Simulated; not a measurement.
# C₂H₄N₂O: one molecule under many settings

Aim: run C₂H₄N₂O under a spread of inputs, and see what each costs and gives.

Computed with an electronic-structure code, Gaussian basis. Level: the settings change from run to run.

### 1 The relaxed structure

The structure was relaxed beforehand with PBE0-D4 in a triple-zeta def2 set.

SMILES `C=NC(=N)O`, 9 atoms, charge 0, spin multiplicity 1.

Atoms are counted from 1 here; the program's logs count them from 0.

Bond lengths: C1–N2 1.266 Å, C1–H6 1.092 Å, C1–H7 1.089 Å, N2–C3 1.403 Å, C3–N4 1.262 Å, C3–O5 1.345 Å, N4–H8 1.016 Å, O5–H9 0.965 Å. Angles: N2–C1–H6 123.7°, N2–C1–H7 118.1°, H6–C1–H7 118.2°, C1–N2–C3 118.6°, N2–C3–N4 123.4°, N2–C3–O5 116.0°, N4–C3–O5 120.6°, C3–N4–H8 109.2°, C3–O5–H9 106.0°.

Coordinates:

```mol
C2H4N2O
  3D, bonds by distance, orders not assigned

  9  8  0  0  0  0  0  0  0  0999 V2000
    0.2023    1.2552   -0.9793 C   0  0
    0.2271   -0.0080   -0.9036 N   0  0
   -0.0491   -0.6135    0.3320 C   0  0
   -0.0572   -1.8634    0.5078 N   0  0
   -0.3128    0.2230    1.3519 O   0  0
   -0.0230    1.9082   -0.1339 H   0  0
    0.4178    1.7148   -1.9424 H   0  0
    0.1632   -2.3252   -0.3696 H   0  0
   -0.4798   -0.3374    2.1199 H   0  0
  1  2  8  0
  2  3  8  0
  3  4  8  0
  3  5  8  0
  1  6  8  0
  1  7  8  0
  4  8  8  0
  5  9  8  0
M  END
```

### 2 MP2/def2-mTZVP

Options: coordinates scaled by 1.05, correlated electrons set to outside_noble_gas, the search for lower states set to off.

Contents of in.yaml:

```yaml
crystal:
  periodic: [false, false, false]
  atoms:
    - {symbol: C, position_ang: [0.212434, 1.317922, -1.028269]}
    - {symbol: N, position_ang: [0.238498, -0.008376, -0.948817]}
    - {symbol: C, position_ang: [-0.051525, -0.644200, 0.348583]}
    - {symbol: N, position_ang: [-0.060023, -1.956607, 0.533169]}
    - {symbol: O, position_ang: [-0.328456, 0.234152, 1.419468]}
    - {symbol: H, position_ang: [-0.024157, 2.003623, -0.140557]}
    - {symbol: H, position_ang: [0.438665, 1.800575, -2.039502]}
    - {symbol: H, position_ang: [0.171359, -2.441481, -0.388037]}
    - {symbol: H, position_ang: [-0.503764, -0.354222, 2.225904]}
basis:
  gaussian: {orbitals: def2-mTZVP}
hamiltonian: {xc: {name: HF}}
correlation: {method: mp2, electrons: outside_noble_gas}
scf: {lower_state_search: off}
```

Command:

```console
dft run in.yaml --threads 2 --pin off --events-out ev --progress --plain --max-ram 4352MiB
```

Output:

```text
Functional definition: HF
  name "HF"
  cite "Fock, Z. Phys. 61, 126 (1930) doi:10.1007/BF01340294"
  parent pbe
  exchange = exact_x
  correlation = 0
these checks for a lower state are left out or cut short: stability, starts, cluster_reference, orbital_swaps, neighbouring_geometries, increment
1016 factors; integrals over basis functions are off by at most 1.2e-3 eV
mean field evaluation 1: about -7120.6876 eV, gradient 4.3e1 eV
mean field evaluation 2: about -7120.7870 eV, gradient 4.3e1 eV
mean field evaluation 4: about -7124.9702 eV, gradient 4.2e0 eV
mean field evaluation 8: about -7125.0552 eV, gradient 5.9e-1 eV
mean field evaluation 16: about -7125.0586 eV, gradient 1.9e-6 eV
mean field -7125.05856339 eV, -261.8410726665 hartree, gradient 1.9e-6 eV, S^2 0.000000; 0 other end points of the search recorded, 0 dependent functions left out
5 core orbitals not correlated: weight in the atoms' cores, before any rotation towards them, 1.000 or more for the frozen orbitals, at most 0.000 for the correlated occupied ones
reference -7125.05856339 eV, -261.8410726665 hartree; 14, 14 occupied and 93, 93 virtual orbitals, 1016 factors
second order -22.14712534 eV of doubles, -0.00000000 eV of singles
Total energy: -7147.20568874 eV, -262.6549645110 hartree
Checks for a lower state left out: stability, starts, cluster_reference, orbital_swaps, neighbouring_geometries, increment
```

Wall time 0.75 s (2 threads of Arm Neoverse V1, shared host).

### 3 wB97X/def2-SVP

Set apart from the defaults: charge -1, multiplicity 2.

Contents of in.yaml:

```yaml
crystal:
  periodic: [false, false, false]
  atoms:
    - {symbol: C, position_ang: [0.202319, 1.255164, -0.979304]}
    - {symbol: N, position_ang: [0.227141, -0.007977, -0.903636]}
    - {symbol: C, position_ang: [-0.049072, -0.613524, 0.331983]}
    - {symbol: N, position_ang: [-0.057165, -1.863436, 0.507780]}
    - {symbol: O, position_ang: [-0.312815, 0.223002, 1.351874]}
    - {symbol: H, position_ang: [-0.023007, 1.908212, -0.133864]}
    - {symbol: H, position_ang: [0.417776, 1.714834, -1.942382]}
    - {symbol: H, position_ang: [0.163199, -2.325220, -0.369559]}
    - {symbol: H, position_ang: [-0.479775, -0.337354, 2.119909]}
basis:
  gaussian: {orbitals: def2-SVP}
total_charge: -1
magnetization: {spin_polarized: true, initial_magnetization: 1}
hamiltonian: {xc: {name: wB97X}}
output: {forces: true}
```

Same command.

Output:

```text
Functional definition: wB97X
  name "wB97X"
  cite "Chai & Head-Gordon, J. Chem. Phys. 128, 084106 (2008) doi:10.1063/1.2834918"
  cite "Becke, J. Chem. Phys. 107, 8554 (1997) doi:10.1063/1.475007"
  parameter omega = 0.3/bohr
  parameter cx = 0.157706
  parameter cx1 = 0.726479
  parameter cx2 = 1.04760
  parameter cx3 = -5.70635
  parameter cx4 = 13.2794
  parameter css1 = -4.33879
  parameter css2 = 18.2308
  parameter css3 = -31.7430
  parameter css4 = 17.2901
  parameter cos1 = 2.37031
  parameter cos2 = -11.3995
  parameter cos3 = 6.58405
  parameter cos4 = -3.78132
  # The coefficients of nought are those of the uniform gas.
  exchange = spin_sum(e_x_unif_sr(omega)*poly(b97_u_x, 1 - cx, cx1, cx2, cx3, cx4)) + cx*exact_x_sr(omega)
      + exact_x_lr(omega)
  correlation = spin_sum(e_c_pw_same_spin*poly(b97_u_same, 1, css1, css2, css3, css4))
      + integral(e_c_pw_opposite_spin*poly(b97_u_opposite, 1, cos1, cos2, cos3, cos4))
913 factors; integrals over basis functions are off by at most 1.5e-3 eV
222 factors; integrals over basis functions are off by at most 1.3e-5 eV
mean field evaluation 1: about -7152.8286 eV, gradient 3.1e1 eV
mean field evaluation 2: about -7153.8289 eV, gradient 2.9e1 eV
mean field evaluation 4: about -7156.8668 eV, gradient 1.4e0 eV
mean field evaluation 8: about -7157.0651 eV, gradient 1.3e-1 eV
mean field evaluation 16: about -7157.0655 eV, gradient 2.7e-3 eV
mean field -7157.06553525 eV, -263.0173071871 hartree, gradient 5.0e-5 eV, S^2 0.759417; 0 other end points of the search recorded, 0 dependent functions left out
the calculation of the forces begins
reference -7157.06551129 eV, -263.0173063066 hartree; 20, 19 occupied and 70, 71 virtual orbitals, 913 factors
Total energy: -7157.06551129 eV, -263.0173063066 hartree
Atom 0 at     0.202319     1.255164    -0.979304 Å, force    -0.017116     5.068666    -0.621833 eV/Å
Atom 1 at     0.227141    -0.007977    -0.903636 Å, force    -0.496164    -6.128520     2.903296 eV/Å
Atom 2 at    -0.049072    -0.613524     0.331983 Å, force     1.064289     2.693582    -4.774368 eV/Å
Atom 3 at    -0.057165    -1.863436     0.507780 Å, force    -0.295378    -3.062539     1.618436 eV/Å
Atom 4 at    -0.312815     0.223002     1.351874 Å, force    -0.345586     0.556503     1.380817 eV/Å
Atom 5 at    -0.023007     1.908212    -0.133864 Å, force    -0.062976     0.387328     0.208288 eV/Å
Atom 6 at     0.417776     1.714834    -1.942382 Å, force     0.080148     0.411420    -0.389634 eV/Å
Atom 7 at     0.163199    -2.325220    -0.369559 Å, force     0.019016     0.198825    -0.110212 eV/Å
Atom 8 at    -0.479775    -0.337354     2.119909 Å, force     0.053768    -0.125264    -0.214791 eV/Å
Dipole moment:    -0.118600     0.004529     0.498719 e Å
```

Run time: 8.5 s. Hardware: 2 threads of Arm Neoverse V1, shared host; peak memory 0.32 GiB.

Largest force 6.800 eV/Å, ⟨S²⟩ 0.759.

### 4 PBE-QIDH/aug-cc-pVTZ

Set apart from the defaults: a grid of angular degree 23.

in.yaml, as its differences from that of step 3:

```diff
@@ -13,6 +13,4 @@
 basis:
-  gaussian: {orbitals: def2-SVP}
-total_charge: -1
-magnetization: {spin_polarized: true, initial_magnetization: 1}
-hamiltonian: {xc: {name: wB97X}}
+  gaussian: {orbitals: aug-cc-pVTZ, final_grid: {core_spheres: 8, valence_spheres: 7, degree: 23}}
+hamiltonian: {xc: {name: PBE-QIDH}}
 output: {forces: true}
```

Same command.

Output:

```text
Functional definition: PBE-QIDH
  name "PBE-QIDH"
  cite "Brémond, Sancho-García, Pérez-Jiménez & Adamo, J. Chem. Phys. 141, 031101 (2014) doi:10.1063/1.4890314"
  cite "Perdew, Burke & Ernzerhof, Phys. Rev. Lett. 77, 3865 (1996) doi:10.1103/PhysRevLett.77.3865"
  parameter a = 3^(-1/3)
  parameter c = 1/3
  exchange = (1 - a)*pbe_x + a*exact_x
  correlation = (1 - c)*pbe_c + c*(mp2_os + mp2_ss)
1880 factors; integrals over basis functions are off by at most 1.1e-3 eV
mean field evaluation 1: about -7143.9321 eV, gradient 5.1e1 eV
mean field evaluation 2: about -7144.0685 eV, gradient 5.1e1 eV
mean field evaluation 4: about -7148.9229 eV, gradient 5.0e0 eV
mean field evaluation 8: about -7148.9937 eV, gradient 5.7e-1 eV
mean field evaluation 16: about -7148.9947 eV, gradient 5.5e-4 eV
mean field -7148.99473557 eV, -262.7207107694 hartree, gradient 1.2e-6 eV, S^2 0.000000; 0 other end points of the search recorded, 0 dependent functions left out
5 core orbitals not correlated: weight in the atoms' cores, before any rotation towards them, 1.000 or more for the frozen orbitals, at most 0.000 for the correlated occupied ones
reference -7148.99475202 eV, -262.7207113741 hartree; 14, 14 occupied and 303, 303 virtual orbitals, 1880 factors
second order -29.69435454 eV of doubles, -0.00000000 eV of singles
the calculation of the forces begins
Total energy: -7158.89287020 eV, -263.0844605081 hartree
Atom 0 at     0.202319     1.255164    -0.979304 Å, force    -0.012620     0.176974     0.026684 eV/Å
Atom 1 at     0.227141    -0.007977    -0.903636 Å, force    -0.005597    -0.014488     0.025329 eV/Å
Atom 2 at    -0.049072    -0.613524     0.331983 Å, force    -0.015912    -0.028871     0.066083 eV/Å
Atom 3 at    -0.057165    -1.863436     0.507780 Å, force     0.038116     0.062288    -0.166798 eV/Å
Atom 4 at    -0.312815     0.223002     1.351874 Å, force    -0.010141    -0.216866     0.065020 eV/Å
Atom 5 at    -0.023007     1.908212    -0.133864 Å, force     0.038624    -0.144233    -0.137333 eV/Å
Atom 6 at     0.417776     1.714834    -1.942382 Å, force    -0.041605    -0.106816     0.188360 eV/Å
Atom 7 at     0.163199    -2.325220    -0.369559 Å, force    -0.045030     0.129194     0.176711 eV/Å
Atom 8 at    -0.479775    -0.337354     2.119909 Å, force     0.054165     0.142818    -0.244056 eV/Å
Dipole moment:    -0.007522     0.454153    -0.033525 e Å
```

Wall time 41 s (2 threads of Arm Neoverse V1, shared host); peak memory 1.4 GiB.

Largest force 0.288 eV/Å, dipole 2.19 D.

### 5 PBE0-DH/def2-TZVPP

in.yaml, as its differences from that of step 4:

```diff
@@ -13,4 +13,3 @@
 basis:
-  gaussian: {orbitals: aug-cc-pVTZ, final_grid: {core_spheres: 8, valence_spheres: 7, degree: 23}}
-hamiltonian: {xc: {name: PBE-QIDH}}
-output: {forces: true}
+  gaussian: {orbitals: def2-TZVPP}
+hamiltonian: {xc: {name: PBE0-DH}}
```

Launched as before.

Output:

```text
Functional definition: PBE0-DH
  name "PBE0-DH"
  cite "Brémond & Adamo, J. Chem. Phys. 135, 024106 (2011) doi:10.1063/1.3604569"
  cite "Perdew, Burke & Ernzerhof, Phys. Rev. Lett. 77, 3865 (1996) doi:10.1103/PhysRevLett.77.3865"
  parameter a = 1/2
  parameter c = 1/8
  exchange = (1 - a)*pbe_x + a*exact_x
  correlation = (1 - c)*pbe_c + c*(mp2_os + mp2_ss)
1300 factors; integrals over basis functions are off by at most 9.5e-4 eV
mean field evaluation 1: about -7150.3238 eV, gradient 5.5e1 eV
mean field evaluation 2: about -7150.4919 eV, gradient 5.5e1 eV
mean field evaluation 4: about -7155.8776 eV, gradient 8.1e0 eV
mean field evaluation 8: about -7156.0319 eV, gradient 8.6e-1 eV
mean field evaluation 16: about -7156.0334 eV, gradient 7.8e-5 eV
mean field -7156.03339693 eV, -262.9793768034 hartree, gradient 8.7e-6 eV, S^2 0.000000; 0 other end points of the search recorded, 0 dependent functions left out
5 core orbitals not correlated: weight in the atoms' cores, before any rotation towards them, 1.000 or more for the frozen orbitals, at most 0.000 for the correlated occupied ones
reference -7156.03341333 eV, -262.9793774062 hartree; 14, 14 occupied and 192, 192 virtual orbitals, 1300 factors
second order -31.69342349 eV of doubles, -0.00000000 eV of singles
Total energy: -7159.99509127 eV, -263.1249663850 hartree
```

Wall time 6.5 s (2 threads of Arm Neoverse V1, shared host); peak memory 0.47 GiB.

### 6 SPW92/def2-TZVP

in.yaml, as its differences from that of step 5:

```diff
@@ -13,3 +13,4 @@
 basis:
-  gaussian: {orbitals: def2-TZVPP}
-hamiltonian: {xc: {name: PBE0-DH}}
+  gaussian: {orbitals: def2-TZVP}
+hamiltonian: {xc: {name: SPW92}}
+output: {forces: true}
```

Same command.

Output:

```text
Functional definition: SPW92
  name "SPW92"
  cite "Dirac, Proc. Camb. Phil. Soc. 26, 376 (1930) doi:10.1017/S0305004100016108"
  cite "Slater, Phys. Rev. 81, 385 (1951) doi:10.1103/PhysRev.81.385"
  cite "Perdew & Wang, Phys. Rev. B 45, 13244 (1992) doi:10.1103/PhysRevB.45.13244"
  exchange = slater_x
  correlation = pw_c
997 factors; their error is unknown
mean field evaluation 1: about -7097.4193 eV, gradient 8.2e1 eV
mean field evaluation 2: about -7065.5964 eV, gradient 1.4e2 eV
mean field evaluation 4: about -7109.7739 eV, gradient 1.4e1 eV
mean field evaluation 8: about -7110.0974 eV, gradient 3.4e-1 eV
mean field evaluation 16: about -7110.0708 eV, gradient 5.4e-4 eV
mean field -7110.07077970 eV, -261.2902817748 hartree, gradient 1.5e-5 eV, S^2 0.000000; 0 other end points of the search recorded, 0 dependent functions left out
the calculation of the forces begins
reference -7110.07081122 eV, -261.2902829333 hartree; 19, 19 occupied and 160, 160 virtual orbitals, 997 factors
Total energy: -7110.07081122 eV, -261.2902829333 hartree
Atom 0 at     0.202319     1.255164    -0.979304 Å, force     0.015519    -0.181103    -0.038732 eV/Å
Atom 1 at     0.227141    -0.007977    -0.903636 Å, force    -0.062876    -0.327586     0.304776 eV/Å
Atom 2 at    -0.049072    -0.613524     0.331983 Å, force     0.020530     0.422285    -0.132692 eV/Å
Atom 3 at    -0.057165    -1.863436     0.507780 Å, force    -0.104747     0.030460     0.435476 eV/Å
Atom 4 at    -0.312815     0.223002     1.351874 Å, force     0.166319     0.401032    -0.749532 eV/Å
Atom 5 at    -0.023007     1.908212    -0.133864 Å, force    -0.099020     0.197675     0.386817 eV/Å
Atom 6 at     0.417776     1.714834    -1.942382 Å, force     0.076218     0.152366    -0.338793 eV/Å
Atom 7 at     0.163199    -2.325220    -0.369559 Å, force     0.109132    -0.256852    -0.427821 eV/Å
Atom 8 at    -0.479775    -0.337354     2.119909 Å, force    -0.121076    -0.438276     0.560502 eV/Å
Dipole moment:    -0.012474     0.390937    -0.004028 e Å
```

Wall time 1.6 s (2 threads of Arm Neoverse V1, shared host).

Largest force 0.866 eV/Å, dipole 1.88 D.

### 7 B2PLYP/aug-cc-pVTZ

This run has relativity set to scalar.

in.yaml, as its differences from that of step 6:

```diff
@@ -13,4 +13,4 @@
 basis:
-  gaussian: {orbitals: def2-TZVP}
-hamiltonian: {xc: {name: SPW92}}
+  gaussian: {orbitals: aug-cc-pVTZ}
+hamiltonian: {xc: {name: B2PLYP}, pseudopotentials: {relativity: scalar}}
 output: {forces: true}
```

The command is unchanged.

Output:

```text
Functional definition: B2PLYP
  name "B2PLYP"
  cite "Grimme, J. Chem. Phys. 124, 034108 (2006) doi:10.1063/1.2148954"
  cite "Becke, Phys. Rev. A 38, 3098 (1988) doi:10.1103/PhysRevA.38.3098"
  cite "Lee, Yang & Parr, Phys. Rev. B 37, 785 (1988) doi:10.1103/PhysRevB.37.785"
  parameter a = 0.53
  parameter c = 0.27
  exchange = (1 - a)*b88_x + a*exact_x
  correlation = (1 - c)*lyp_c + c*(mp2_os + mp2_ss)
1880 factors; integrals over basis functions are off by at most 1.1e-3 eV
mean field evaluation 1: about -7151.2247 eV, gradient 5.9e1 eV
mean field evaluation 2: about -7151.3302 eV, gradient 5.9e1 eV
mean field evaluation 4: about -7157.6054 eV, gradient 7.9e0 eV
mean field evaluation 8: about -7157.7498 eV, gradient 8.9e-1 eV
mean field evaluation 16: about -7157.7515 eV, gradient 9.6e-5 eV
mean field -7157.75146444 eV, -263.0425146200 hartree, gradient 1.5e-6 eV, S^2 0.000000; 0 other end points of the search recorded, 0 dependent functions left out
5 core orbitals not correlated: weight in the atoms' cores, before any rotation towards them, 1.000 or more for the frozen orbitals, at most 0.000 for the correlated occupied ones
reference -7157.75164012 eV, -263.0425210759 hartree; 14, 14 occupied and 303, 303 virtual orbitals, 1880 factors
second order -32.07634908 eV of doubles, -0.00000000 eV of singles
the calculation of the forces begins
Total energy: -7166.41225437 eV, -263.3607927793 hartree
Relativity: scalar
Atom 0 at     0.202319     1.255164    -0.979304 Å, force     0.000264     0.609982    -0.087878 eV/Å
Atom 1 at     0.227141    -0.007977    -0.903636 Å, force     0.053604    -0.300994    -0.181099 eV/Å
Atom 2 at    -0.049072    -0.613524     0.331983 Å, force     0.033199    -0.015597    -0.140571 eV/Å
Atom 3 at    -0.057165    -1.863436     0.507780 Å, force     0.008178    -0.406021     0.012039 eV/Å
Atom 4 at    -0.312815     0.223002     1.351874 Å, force    -0.076103     0.252338     0.292007 eV/Å
Atom 5 at    -0.023007     1.908212    -0.133864 Å, force     0.030742    -0.076413    -0.114928 eV/Å
Atom 6 at     0.417776     1.714834    -1.942382 Å, force    -0.031173    -0.057771     0.138033 eV/Å
Atom 7 at     0.163199    -2.325220    -0.369559 Å, force    -0.009331    -0.004609     0.041780 eV/Å
Atom 8 at    -0.479775    -0.337354     2.119909 Å, force    -0.009380    -0.000915     0.040617 eV/Å
Dipole moment:    -0.008391     0.438226    -0.027568 e Å
```

It took 52 s on 2 threads of Arm Neoverse V1, shared host; peak memory 1.4 GiB.

Largest force 0.616 eV/Å, dipole 2.11 D.

### 8 wB97/aug-cc-pVTZ

Options: atoms shaken by 0.08 Å, a grid of angular degree 47, finite nuclei.

Contents of in.yaml:

```yaml
crystal:
  periodic: [false, false, false]
  atoms:
    - {symbol: C, position_ang: [0.267224, 1.352879, -0.984633]}
    - {symbol: N, position_ang: [0.370906, 0.023095, -0.660236]}
    - {symbol: C, position_ang: [-0.046538, -0.606514, 0.384522]}
    - {symbol: N, position_ang: [-0.118973, -1.944068, 0.406394]}
    - {symbol: O, position_ang: [-0.310286, 0.156248, 1.439987]}
    - {symbol: H, position_ang: [-0.002946, 1.911945, -0.133679]}
    - {symbol: H, position_ang: [0.465396, 1.905843, -1.921879]}
    - {symbol: H, position_ang: [0.187605, -2.235893, -0.420922]}
    - {symbol: H, position_ang: [-0.414243, -0.503170, 2.238045]}
basis:
  gaussian: {orbitals: aug-cc-pVTZ, final_grid: {core_spheres: 20, valence_spheres: 16, degree: 47}, nuclear_model: gaussian}
hamiltonian: {xc: {name: wB97}}
output: {forces: true}
```

The command is unchanged.

Output:

```text
Functional definition: wB97
  name "wB97"
  cite "Chai & Head-Gordon, J. Chem. Phys. 128, 084106 (2008) doi:10.1063/1.2834918"
  cite "Becke, J. Chem. Phys. 107, 8554 (1997) doi:10.1063/1.475007"
  parameter omega = 0.4/bohr
  parameter cx1 = 1.13116
  parameter cx2 = -2.74915
  parameter cx3 = 12.0900
  parameter cx4 = -5.71642
  parameter css1 = -2.55352
  parameter css2 = 11.8926
  parameter css3 = -26.9452
  parameter css4 = 17.0927
  parameter cos1 = 3.99051
  parameter cos2 = -17.0066
  parameter cos3 = 1.07292
  parameter cos4 = 8.88211
  # The coefficients of nought are those of the uniform gas.
  exchange = spin_sum(e_x_unif_sr(omega)*poly(b97_u_x, 1, cx1, cx2, cx3, cx4)) + exact_x_lr(omega)
  correlation = spin_sum(e_c_pw_same_spin*poly(b97_u_same, 1, css1, css2, css3, css4))
      + integral(e_c_pw_opposite_spin*poly(b97_u_opposite, 1, cos1, cos2, cos3, cos4))
1279 factors; their error is unknown
632 factors; integrals over basis functions are off by at most 3.6e-5 eV
mean field evaluation 1: about -7157.7565 eV, gradient 6.1e1 eV
mean field evaluation 2: about -7157.5064 eV, gradient 6.4e1 eV
mean field evaluation 4: about -7164.9982 eV, gradient 4.1e0 eV
mean field evaluation 8: about -7165.0328 eV, gradient 1.6e-1 eV
mean field evaluation 16: about -7164.9875 eV, gradient 1.2e-3 eV
mean field -7164.98745990 eV, -263.3084325484 hartree, gradient 5.4e-5 eV, S^2 0.000000; 0 other end points of the search recorded, 0 dependent functions left out
the calculation of the forces begins
reference -7164.98744465 eV, -263.3084319879 hartree; 19, 19 occupied and 303, 303 virtual orbitals, 1279 factors
Total energy: -7164.98744465 eV, -263.3084319879 hartree
Atom 0 at     0.267224     1.352879    -0.984633 Å, force     0.299377    -5.456940     2.687854 eV/Å
Atom 1 at     0.370906     0.023095    -0.660236 Å, force     1.497172     6.774115    -8.661950 eV/Å
Atom 2 at    -0.046538    -0.606514     0.384522 Å, force    -0.666086    -5.259976     3.146284 eV/Å
Atom 3 at    -0.118973    -1.944068     0.406394 Å, force    -1.691474     5.453659     4.939618 eV/Å
Atom 4 at    -0.310286     0.156248     1.439987 Å, force    -0.668111    -1.967400     3.535281 eV/Å
Atom 5 at    -0.002946     1.911945    -0.133679 Å, force    -0.751093     1.446305     0.776291 eV/Å
Atom 6 at     0.465396     1.905843    -1.921879 Å, force     0.295693    -1.288228     0.264172 eV/Å
Atom 7 at     0.187605    -2.235893    -0.420922 Å, force     1.595573    -1.645869    -4.477308 eV/Å
Atom 8 at    -0.414243    -0.503170     2.238045 Å, force     0.088949     1.944334    -2.210243 eV/Å
Dipole moment:     0.042706     0.645353    -0.087953 e Å
```

Wall time 15 s (2 threads of Arm Neoverse V1, shared host); peak memory 0.85 GiB.

Largest force 11.098 eV/Å, dipole 3.14 D.

[end of part 1 of 2]
